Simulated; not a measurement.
**Naphthalene (C10H8): up Jacob's ladder to CCSD(T)**

Aim: compute naphthalene (C10H8) with functionals from several rungs and with coupled cluster. The yardstick is the atomisation energy at the CCSD(T) limit.

Computed with an electronic-structure code, Gaussian basis. Level: functionals in def2-TZVPP, the program's frozen cores in correlated methods.

Levels to be run: LDA (SPW92), PBE-D4, revPBE-D4, BLYP-D4, r2SCAN-D4, B97M-V, PBE0-D4, B3LYP-D4, r2SCANh-D4, r2SCAN0-D4, HSE06-D4, BHLYP-D4, CAM-B3LYP-D4, LC-ωPBE, ωB97X-V, ωB97M-V, B2PLYP, PBE-QIDH; CCSD(T)/def2-SVP; CCSD(T)/def2-TZVPP; MP2/def2-QZVPP; extrapolation to the limit; RPA on PBE.

### Step 1. The geometry

An earlier PBE0-D4 in a triple-zeta def2 set relaxation fixed the geometry.

SMILES `c1ccc2ccccc2c1`, 18 atoms, charge 0, spin multiplicity 1.

Atoms are counted from 1 here; the program's logs count them from 0.

Bond lengths: C1–C2 1.408 Å, C1–C10 1.367 Å, C1–H11 1.084 Å, C2–C3 1.367 Å, C2–H12 1.084 Å, C3–C4 1.412 Å, C3–H13 1.085 Å, C4–C5 1.412 Å, C4–C9 1.421 Å, C5–C6 1.367 Å, C5–H14 1.085 Å, C6–C7 1.408 Å, C6–H15 1.084 Å, C7–C8 1.367 Å, C7–H16 1.084 Å, C8–C9 1.412 Å, C8–H17 1.085 Å, C9–C10 1.412 Å and more. Angles: C2–C1–C10 120.3°, C2–C1–H11 119.6°, C10–C1–H11 120.1°, C1–C2–C3 120.3°, C1–C2–H12 119.6°, C3–C2–H12 120.1°, C2–C3–C4 120.8°, C2–C3–H13 120.5°, C4–C3–H13 118.7°, C3–C4–C5 122.2°, C3–C4–C9 118.9°, C5–C4–C9 118.9°, C4–C5–C6 120.8°, C4–C5–H14 118.7°, C6–C5–H14 120.5°, C5–C6–C7 120.3°, C5–C6–H15 120.1°, C7–C6–H15 119.6° and more.

### Step 2. LDA

This LDA is Slater exchange with PW92 correlation.

in.yaml

```yaml
crystal:
  periodic: [false, false, false]
  atoms:
    - {symbol: C, position_ang: [1.502410, -1.980217, 0.388687]}
    - {symbol: C, position_ang: [2.170066, -1.152280, -0.534408]}
    - {symbol: C, position_ang: [1.598671, 0.018506, -0.949266]}
    - {symbol: C, position_ang: [0.334871, 0.418474, -0.462972]}
    - {symbol: C, position_ang: [-0.281592, 1.621184, -0.871759]}
    - {symbol: C, position_ang: [-1.506575, 1.981473, -0.382937]}
    - {symbol: C, position_ang: [-2.174239, 1.153525, 0.540142]}
    - {symbol: C, position_ang: [-1.602843, -0.017260, 0.954999]}
    - {symbol: C, position_ang: [-0.339009, -0.417182, 0.468760]}
    - {symbol: C, position_ang: [0.277454, -1.619891, 0.877552]}
    - {symbol: H, position_ang: [1.965218, -2.906156, 0.710316]}
    - {symbol: H, position_ang: [3.140848, -1.448297, -0.915139]}
    - {symbol: H, position_ang: [2.110138, 0.658772, -1.660414]}
    - {symbol: H, position_ang: [0.235674, 2.256621, -1.583045]}
    - {symbol: H, position_ang: [-1.969409, 2.907391, -0.704595]}
    - {symbol: H, position_ang: [-3.145056, 1.449507, 0.920810]}
    - {symbol: H, position_ang: [-2.114342, -0.657574, 1.666081]}
    - {symbol: H, position_ang: [-0.239784, -2.255294, 1.588888]}
basis:
  gaussian: {orbitals: def2-TZVPP}
hamiltonian: {xc: lda}
output: {orbitals: {seedname: orbitals}}
```

Started as:

```sh
dft run in.yaml --threads 2 --pin off --events-out ev --progress --plain --max-ram 22528MiB --backend cuda --devices 0, --max-vram 18GiB
```

Further steps of the session: PBE-D4 (GGA); revPBE-D4 (GGA); BLYP-D4 (GGA); r2SCAN-D4 (meta-GGA); B97M-V (meta-GGA); B3LYP-D4 (hybrid); r2SCANh-D4 (hybrid); r2SCAN0-D4 (hybrid); HSE06-D4 (hybrid); BHLYP-D4 (hybrid); CAM-B3LYP-D4 (range-separated); LC-ωPBE (range-separated); ωB97X-V (range-separated); ωB97M-V (range-separated); B2PLYP (double hybrid); PBE-QIDH (double hybrid); CCSD(T) in def2-SVP; CCSD(T) in def2-TZVPP; MP2 in def2-QZVPP; RPA on PBE orbitals.

Q: Predict the results of all the runs planned. Wanted: atomisation energy, CCSD(T)/CBS; farthest beyond LDA; mean size of error, GGA; mean size of error, meta-GGA; mean size of error, hybrid; mean size of error, range-separated; mean size of error, double hybrid; gap, smallest and largest; T1 diagnostic.

The runs gave:

| quantity | value |
| --- | --- |
| atomisation energy, CCSD(T)/CBS | 93.477 eV |
| functionals within 0.467 eV (0.5 %) | r2SCAN0-D4, ωB97X-V, B2PLYP |
| farthest beyond LDA | PBE-D4 (+4.166 eV) |
| mean size of error, GGA | 2.223 eV |
| mean size of error, meta-GGA | 1.111 eV |
| mean size of error, hybrid | 1.412 eV |
| mean size of error, range-separated | 0.554 eV |
| mean size of error, double hybrid | 0.680 eV |
| gap, smallest and largest | 3.45 eV (LDA (SPW92)), 9.43 eV (LC-ωPBE) |
| T1 diagnostic | 0.0104 |
| triples share of the correlation energy | 5.3 % |

What this shows: LDA overbinds by 15.191 eV (16 %). PBE-D4 is off by +4.166 eV. Double hybrids carry the basis error of their MP2 part in triple zeta, and no dispersion term here, so their miss is partly the set-up's. By mean error the best rung here is range-separated (0.554 eV) and the worst beyond LDA is GGA (2.223 eV). The gap between the best rungs is small, so their order is not settled. Misses under about 0.467 eV are within the doubt on the reference itself, which lacks core-valence correlation, relativity and higher excitations. Hartree-Fock recovers 75 % of the binding; the rest is correlation. CCSD(T) in def2-SVP is off by -2.890 eV, worse than the median functional, from the basis alone. The gap grows from 3.5 to 9.4 eV across the functionals, mostly with the share of exact exchange. The restricted reference is unstable towards a spin-broken one.

**Sources of the measured values.**

Naphthalene (C₁₀H₈), the single molecule: measured energies and infrared bands

Q: How much energy does it take to ionise the molecule?
A: The ion signal at m/z = 128 sets in at 8.15 ± 0.05 eV when the energy of synchrotron photons is scanned [1]. The molecules were made from 1-indenyl and methyl radicals in a reactor at 1425 K and then expanded supersonically [1]. They were identified as naphthalene because a reference curve for that isomer reproduces the signal, and the onset agrees with the adiabatic ionisation energy which the paper quotes from earlier work [1].

Q: Where does the first electronic excitation begin?
A: The 0–0 band of S₁ ← S₀ was placed at 32028.18 cm⁻¹, or about 4.0 eV, by two-colour resonant ionisation in a supersonic argon beam [4]. It joins the lowest vibrational levels of the two states, so it is to be compared with an adiabatic energy that includes zero-point terms. The figure is roughly 10 cm⁻¹ above the usual gas-phase origin, which is about the size of the correction from air to vacuum wavelengths and may come from it.

Q: Which infrared bands does the cold, isolated molecule show?
A: Ion-dip spectroscopy of molecules cooled in an argon jet gives bands at 618.2, 782.7, 956.0, 1007.7, 1127.4, 1264.0 and 1387.9 cm⁻¹ [2]. The strongest, at 782.7 cm⁻¹, is the out-of-plane bend of all the C–H bonds, and the position is that of the middle component of a triplet [2]. Harmonic frequencies should lie above the measured ones, by roughly 1–3% for bands in this range and about 4% for C–H stretches.

Q: What changes when the molecule sits in water ice?
A: In porous amorphous ice deposited at 20 K, with one naphthalene to 60 waters, reflection-absorption spectra show bands at 798, 1011, 1130, 1213, 1250, 1271, 1390, 1512 and 1599 cm⁻¹ [3]. The band at 798 cm⁻¹ is probably the same bend that lies at 782.7 cm⁻¹ in the jet. The difference of about 15 cm⁻¹ may be due to the surrounding water, so the jet value is the better one for a free molecule.

Q: Are the C–H stretches seen in the ice?
A: Yes, at 3060 and 3072 cm⁻¹, together with a further band at 970 cm⁻¹ [3]. Broad absorption by the ice obscured this group at first, and the three bands were identified in difference spectra, as losses, once hydrogen atoms had consumed part of the naphthalene [3].

Sources

[1] "Molecular mass growth through ring expansion in polycyclic aromatic hydrocarbons via radical–radical reactions" (2019, doi:10.1038/s41467-019-11652-5)
[2] "Anharmonicity in the mid-infrared spectra of polycyclic aromatic hydrocarbons: Molecular beam spectroscopy and calculations" (2019, arXiv:1907.09351)
[3] "Penetration of Non-energetic Hydrogen Atoms into Amorphous Solid Water and their Reaction with Embedded Benzene and Naphthalene" (2022, arXiv:2205.15472)
[4] "High-resolution IR absorption spectroscopy of polycyclic aromatic hydrocarbons: the realm of anharmonicity" (2015, arXiv:1510.04948)

Cost: 22 of the runs behind this (inputs of 18 atoms) took 2.3 to 22 s of wall time each (median 3.4 s), on one NVIDIA H100 GPU, with 2 threads of AMD EPYC 7R13. For example: r2SCAN0-D4/def2-TZVPP single point, 2.3 s; CCSD(T)/def2-SVP single point, 2.7 s; BLYP-D4/def2-TZVPP single point, 3.1 s; B3LYP-D4/def2-TZVPP single point, 3.7 s; wB97X-V/def2-TZVPP single point, 6 s; CCSD(T)/def2-TZVPP single point, 22 s. This isn't a like-for-like benchmark. The hosts and some GPUs were shared, and the program was a development build.
